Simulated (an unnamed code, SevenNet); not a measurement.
For rock-salt KBr, the machine-learned potential SevenNet-0 (trained on PBE and PBE+U data) gives:

* **lattice parameter a**: 6.746 Å
* **zone-centre TO phonon frequency**: 90 cm⁻¹
* **elastic constant C11**: 20.2 GPa
* **elastic constant C44**: 4.5 GPa
* **polycrystal shear modulus**: 6.3 GPa

Question: What does r²SCAN (unnamed code, PAW) give for the same quantities?

Answer: 
- lattice constant a: 6.609 Å (shrinks by 2.0 %)
- zone-centre TO phonon frequency: 116 cm⁻¹ (goes up by 29 %)
- elastic constant C11: 38.6 GPa (rises by 91 %)
- elastic constant C44: 5.3 GPa (rises by 18 %)
- Voigt–Reuss–Hill shear modulus: 8.7 GPa (increases by 38 %)

For comparison: lattice constant a 6.541 Å (measured, low temperature, not corrected to a static lattice; as tabulated in Doll and Stoll (1998), arXiv:cond-mat/9801031); zone-centre TO phonon frequency 113 cm⁻¹ (measured, temperature not stated, not corrected to a static lattice, sources range from 113 to 123; as tabulated in Stupka (2014), arXiv:1601.08107); elastic constant C11 34.8 GPa (measured, temperature not stated, no zero-point or thermal correction; as tabulated in Oses et al. (2018), arXiv:1811.08464); elastic constant C44 5.1 GPa (measured, temperature not stated, not corrected to a static lattice; as tabulated in Oses et al. (2018), arXiv:1811.08464).

Changes are worked out from the printed values.

Unless a cell is named, each level is at its own relaxed cell (SevenNet-0 38.37, r²SCAN 36.08 Å³/atom).

The unnamed code's density-functional and Hartree–Fock values are scalar-relativistic unless marked +SOC, with PAW data made under PBE.
